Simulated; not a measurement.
**Al2H2 (singlet): correlated methods under varied settings at distance Al1–H3 = 3.061 Å**

What do other methods and options give for Al2H2 (singlet) at this geometry, and how long do they take?

The runs use an electronic-structure code, Gaussian basis; the settings change from run to run.

9 further runs of the same task are left out: 8 that didn't finish, 1 set aside as unsound or not needed.

### 1 The geometry

The geometry derives from a PBE0/def2-TZVP stationary point (not a proven minimum). One bond is set to the value named and the two fragments are kept rigid.

4 atoms, charge 0, spin multiplicity 1.

Atoms are counted from 1 here; the program's logs count them from 0.

Bond lengths: Al1–Al2 2.634 Å, Al1–H4 1.823 Å, Al2–H4 1.894 Å. Angles: Al2–Al1–H4 46.0°, Al1–Al2–H4 43.8°, Al1–H4–Al2 90.2°.

As a file:

```xyz
4
charge 0, multiplicity 1
Al    0.00000    0.10505    1.24195
Al    0.00000   -0.00674   -1.38967
H     0.00000   -1.37314    3.92238
H     0.00000   -1.25852    0.03199
```

### 2 CASCI(2,5)/6-31G

File in.yaml:

```yaml
crystal:
  periodic: [false, false, false]
  atoms:
    - {symbol: Al, position_ang: [0.000000, 0.105050, 1.241952]}
    - {symbol: Al, position_ang: [0.000000, -0.006739, -1.389673]}
    - {symbol: H, position_ang: [0.000000, -1.373138, 3.922377]}
    - {symbol: H, position_ang: [0.000000, -1.258524, 0.031988]}
basis:
  gaussian: {orbitals: 6-31G, point_charges: [{charge: -1.00, position_ang: [3.089, -0.798, -0.824]}]}
correlation: {active_space: {window: {electrons: 2, orbitals: 5}, fixed_orbitals: true}}
output: {forces: true}
```

The run is started by

```
$ dft run in.yaml --threads 1 --pin off --events-out ev --progress --plain --max-ram 2393MiB
```

What it wrote:

```text
Functional definition: HF
  name "HF"
  cite "Fock, Z. Phys. 61, 126 (1930) doi:10.1007/BF01340294"
  parent pbe
  exchange = exact_x
  correlation = 0
340 factors; integrals over basis functions are off by at most 1.4e-4 eV
mean field evaluation 1: about -13190.3075 eV, gradient 1.3e1 eV
mean field evaluation 2: about -13190.3090 eV, gradient 1.3e1 eV
mean field evaluation 4: about -13192.1481 eV, gradient 1.3e0 eV
mean field evaluation 8: about -13192.1803 eV, gradient 2.0e-4 eV
mean field evaluation 16: about -13192.1798 eV, gradient 1.8e-1 eV
mean field -13192.18026414 eV, -484.8036827262 hartree, gradient 9.4e-6 eV, S^2 0.000000; 3 other end points of the search recorded, 0 dependent functions left out
reference -13192.18026414 eV, -484.8036827262 hartree; 14, 14 occupied and 16, 16 virtual orbitals, 340 factors
state -13192.57595975 eV, -484.8182242718 hartree
the calculation of the forces begins
Total energy: -13192.57595975 eV, -484.8182242718 hartree
Atom 0 at     0.000000     0.105050     1.241952 Å, force     0.328141    -0.448124     1.986492 eV/Å
Atom 1 at     0.000000    -0.006739    -1.389673 Å, force     0.846432    -0.468498    -0.437064 eV/Å
Atom 2 at     0.000000    -1.373138     3.922377 Å, force    -0.064806     0.624662    -1.138852 eV/Å
Atom 3 at     0.000000    -1.258524     0.031988 Å, force    -0.171697    -0.058451    -0.327881 eV/Å
Dipole moment:     0.554534     0.143950    -1.302643 e Å
```

It took 0.36 s on 1 thread of Arm Neoverse V1, shared host.

From the report: 25 determinants; active occupations 1.89, 0.11, 0.00, 0.00, 0.00.

### 3 MRCISD+Q(relaxed)(2,5)/6-31G

File in.yaml:

```yaml
crystal:
  periodic: [false, false, false]
  atoms:
    - {symbol: Al, position_ang: [0.000000, 0.105050, 1.241952]}
    - {symbol: Al, position_ang: [0.000000, -0.006739, -1.389673]}
    - {symbol: H, position_ang: [0.000000, -1.373138, 3.922377]}
    - {symbol: H, position_ang: [0.000000, -1.258524, 0.031988]}
basis:
  gaussian: {orbitals: 6-31G, fitting: {mean_field: def2-universal-jkfit}}
correlation: {method: fic_mrcisd_q_relaxed, electrons: valence, active_space: {window: {electrons: 2, orbitals: 5}, states: [{multiplicity: 1, weights: [1, 0.5, 1, 0.5]}, {multiplicity: 3, weights: [1]}], root: 1}}
scf: {lower_state_search: light}
```

The command is unchanged.

What it wrote, shortened:

```text
Functional definition: HF
  name "HF"
  cite "Fock, Z. Phys. 61, 126 (1930) doi:10.1007/BF01340294"
  parent pbe
[...]
292 factors; integrals over basis functions are off by at most 1.6e-1 eV
[...]
mean field -13190.77356450 eV, -484.7519874677 hartree, gradient 1.7e-6 eV, S^2 0.000000; 7 other end points of the search recorded, 0 dependent functions left out; unrestricted orbitals would lower it
reference -13190.77356450 eV, -484.7519874677 hartree; 14, 14 occupied and 16, 16 virtual orbitals, 292 factors
state -13192.11566875 eV, -484.8013088892 hartree
state -13191.48476172 eV, -484.7781234835 hartree
state -13189.54265357 eV, -484.7067523257 hartree
state -13189.14204074 eV, -484.6920300757 hartree
contracted CI cycle   1: correlation -0.00000000 eV, -0.0000000000 hartree, residual 7.77e0 eV
[...]
contracted CI cycle   4: correlation -2.35291246 eV, -0.0864679382 hartree, residual 2.67e-1 eV
contracted CI cycle   5: correlation -2.35632637 eV, -0.0865933968 hartree, residual 1.21e-1 eV
contracted CI cycle   6: correlation -2.35700679 eV, -0.0866184021 hartree, residual 5.48e-2 eV
contracted CI cycle   7: correlation -2.35716808 eV, -0.0866243293 hartree, residual 2.95e-2 eV
contracted CI cycle   8: correlation -2.35721179 eV, -0.0866259356 hartree, residual 1.64e-2 eV
contracted CI cycle   9: correlation -2.35722506 eV, -0.0866264230 hartree, residual 8.38e-3 eV
contracted CI cycle  10: correlation -2.35722791 eV, -0.0866265280 hartree, residual 3.67e-3 eV
contracted CI cycle  11: correlation -2.35722842 eV, -0.0866265465 hartree, residual 1.46e-3 eV
contracted CI cycle  12: correlation -2.35722850 eV, -0.0866265497 hartree, residual 5.87e-4 eV
state -13191.55425469 eV, -484.7806773034 hartree; corrected -13194.20343049 eV, -484.8780327184 hartree
Total energy: -13194.30706152 eV, -484.8818410884 hartree
```

Wall time 2.5 s (1 thread of Arm Neoverse V1, shared host).

From the report: 25 determinants; active occupations (of the averaged states) 1.10, 0.45, 0.19, 0.13, 0.12.

### 4 CCSDT on RHF/6-31G

File in.yaml:

```yaml
crystal:
  periodic: [false, false, false]
  atoms:
    - {symbol: Al, position_ang: [0.000000, 0.105050, 1.241952]}
    - {symbol: Al, position_ang: [0.000000, -0.006739, -1.389673]}
    - {symbol: H, position_ang: [0.000000, -1.373138, 3.922377]}
    - {symbol: H, position_ang: [0.000000, -1.258524, 0.031988]}
basis:
  gaussian: {orbitals: 6-31G}
magnetization: {spin_polarized: false}
correlation: {method: ccsdt, electrons: valence, diis_vectors: 2}
output: {forces: true}
```

Same command.

What it wrote, shortened:

```text
Functional definition: HF
  name "HF"
  cite "Fock, Z. Phys. 61, 126 (1930) doi:10.1007/BF01340294"
  parent pbe
[...]
615 factors; integrals over basis functions are off by at most 1.9e-7 eV
[...]
mean field -13190.77232147 eV, -484.7519417873 hartree, gradient 3.4e-6 eV, S^2 0.000000; 7 other end points of the search recorded, 0 dependent functions left out; unrestricted orbitals would lower it
[...]
determinant -13190.77232147 eV, -484.7519417873 hartree, with singles and doubles -13194.51295023 eV, -484.8894073589 hartree
determinant -13186.04735938 eV, -484.5783026332 hartree, with singles and doubles -13191.20161144 eV, -484.7677179027 hartree
[...]
unrestricted determinant -13192.03062829 eV, -484.7981837102 hartree, S^2 0.9669
10 core orbitals not correlated: weight in the atoms' cores, before any rotation towards them, 1.000 or more for the frozen orbitals, at most 0.000 for the correlated occupied ones
reference -13190.77232147 eV, -484.7519417873 hartree; 4, 4 occupied and 16, 16 virtual orbitals, 615 factors
second order -2.32166018 eV of doubles, -0.00000000 eV of singles
cycle   1  -3.01654771 eV  change   -6.9e-1 eV  update   1.5e-1
[...]
cycle  37  -3.93567227 eV  change   -2.7e-8 eV  update   3.5e-7
[...]
Total energy: -13194.70799373 eV, -484.8965750753 hartree
Atom 0 at     0.000000     0.105050     1.241952 Å, force    -0.000000    -0.058619     1.818297 eV/Å
Atom 1 at     0.000000    -0.006739    -1.389673 Å, force    -0.000000     0.037274    -0.929667 eV/Å
Atom 2 at     0.000000    -1.373138     3.922377 Å, force     0.000000     0.390514    -0.695313 eV/Å
Atom 3 at     0.000000    -1.258524     0.031988 Å, force     0.000000    -0.369169    -0.193317 eV/Å
Dipole moment:     0.000000     0.097357    -0.413382 e Å
```

It took 3.5 s on 1 thread of Arm Neoverse V1, shared host.

From the report: correlation -3.9357 eV; T1 0.071; largest double amplitude 0.41.

### 5 NEVPT2(2,7)/6-31G

in.yaml: that of step 4 with these lines changed.

```diff
@@ -9,4 +9,2 @@
   gaussian: {orbitals: 6-31G}
-magnetization: {spin_polarized: false}
-correlation: {method: ccsdt, electrons: valence, diis_vectors: 2}
-output: {forces: true}
+correlation: {method: sc_nevpt2, electrons: all, active_space: {window: {electrons: 2, orbitals: 7}}}
```

Same command.

What it wrote, shortened:

```text
Functional definition: HF
  name "HF"
  cite "Fock, Z. Phys. 61, 126 (1930) doi:10.1007/BF01340294"
  parent pbe
[...]
340 factors; integrals over basis functions are off by at most 1.4e-4 eV
[...]
mean field -13190.77230894 eV, -484.7519413268 hartree, gradient 3.2e-6 eV, S^2 0.000000; 7 other end points of the search recorded, 0 dependent functions left out; unrestricted orbitals would lower it
reference -13190.77230894 eV, -484.7519413268 hartree; 14, 14 occupied and 16, 16 virtual orbitals, 340 factors
state -13192.21563540 eV, -484.8049825960 hartree
state -13192.21563540 eV, -484.8049825960 hartree; corrected -13193.98478415 eV, -484.8699976136 hartree
WARN: 3 active orbitals are nearly empty or full. The corrections depend on them more than the energy does, and are more stable in an active space without them
Total energy: -13193.98478415 eV, -484.8699976136 hartree
```

It took 11 s on 1 thread of Arm Neoverse V1, shared host.

From the report: 37 determinants; active occupations 1.64, 0.36, 0.00, 0.00, 0.00, 0.00, 0.00. The report marks this result as in doubt.

### 6 BCCD on RHF/6-31G

in.yaml: that of step 5 with these lines changed.

```diff
@@ -9,2 +9,4 @@
   gaussian: {orbitals: 6-31G}
-correlation: {method: sc_nevpt2, electrons: all, active_space: {window: {electrons: 2, orbitals: 7}}}
+magnetization: {spin_polarized: false}
+correlation: {method: bccd, electrons: outside_noble_gas}
+scf: {lower_state_search: full}
```

Launched as before.

What it wrote, shortened:

```text
Functional definition: HF
  name "HF"
  cite "Fock, Z. Phys. 61, 126 (1930) doi:10.1007/BF01340294"
  parent pbe
[...]
340 factors; integrals over basis functions are off by at most 1.4e-4 eV
[...]
mean field -13190.77230894 eV, -484.7519413268 hartree, gradient 3.2e-6 eV, S^2 0.000000; 7 other end points of the search recorded, 0 dependent functions left out; unrestricted orbitals would lower it
determinant -13190.77230894 eV, -484.7519413268 hartree, with singles and doubles -13194.51292405 eV, -484.8894063968 hartree
determinant -13186.04729399 eV, -484.5783002303 hartree, with singles and doubles -13191.20153543 eV, -484.7677151096 hartree
[...]
unrestricted determinant -13192.03056864 eV, -484.7981815179 hartree, S^2 0.9669
10 core orbitals not correlated: weight in the atoms' cores, before any rotation towards them, 1.000 or more for the frozen orbitals, at most 0.000 for the correlated occupied ones
reference -13190.77230894 eV, -484.7519413268 hartree; 4, 4 occupied and 16, 16 virtual orbitals, 340 factors
second order -2.32159164 eV of doubles, -0.00000000 eV of singles
cycle   1  -3.76785377 eV  change   -2.7e-2 eV  update   8.7e-2
[...]
cycle  12  -3.73568986 eV  change   -6.2e-7 eV  update   8.2e-6
Total energy: -13194.50799879 eV, -484.8892253969 hartree
```

Run time: 1.7 s. Hardware: 1 thread of Arm Neoverse V1, shared host.

From the report: correlation -3.7357 eV; largest double amplitude 0.38.

### 7 CASSCF(8,5)/STO-3G

in.yaml: that of step 6 with these lines changed.

```diff
@@ -8,5 +8,4 @@
 basis:
-  gaussian: {orbitals: 6-31G}
-magnetization: {spin_polarized: false}
-correlation: {method: bccd, electrons: outside_noble_gas}
-scf: {lower_state_search: full}
+  gaussian: {orbitals: STO-3G}
+hamiltonian: {pseudopotentials: {relativity: scalar}}
+correlation: {active_space: {window: {electrons: 8, orbitals: 5}, states: [{multiplicity: 1, weights: [1, 0.5, 1]}], root: 1}}
```

Launched as before.

What it wrote:

```text
Functional definition: HF
  name "HF"
  cite "Fock, Z. Phys. 61, 126 (1930) doi:10.1007/BF01340294"
  parent pbe
  exchange = exact_x
  correlation = 0
323 factors; integrals over basis functions are off by at most 2.6e-8 eV
mean field evaluation 1: about -13044.0947 eV, gradient 1.3e1 eV
mean field evaluation 2: about -13044.1126 eV, gradient 1.3e1 eV
mean field evaluation 4: about -13046.6116 eV, gradient 3.2e0 eV
mean field evaluation 8: about -13046.7646 eV, gradient 2.9e-4 eV
mean field -13046.76042693 eV, -479.4596022779 hartree, gradient 8.1e-7 eV, S^2 0.000000; 0 other end points of the search recorded, 0 dependent functions left out
reference -13046.76042693 eV, -479.4596022779 hartree; 14, 14 occupied and 6, 6 virtual orbitals, 323 factors
state -13049.16180246 eV, -479.5478512010 hartree
state -13044.47303666 eV, -479.3755422360 hartree
state -13043.92266418 eV, -479.3553164201 hartree
Total energy: -13044.47303666 eV, -479.3755422360 hartree
Relativity: scalar
```

It took 0.78 s on 1 thread of Arm Neoverse V1, shared host.

From the report: 25 determinants; active occupations (of the averaged states) 2.00, 2.00, 1.62, 1.37, 1.02.

[end of part 1 of 2]
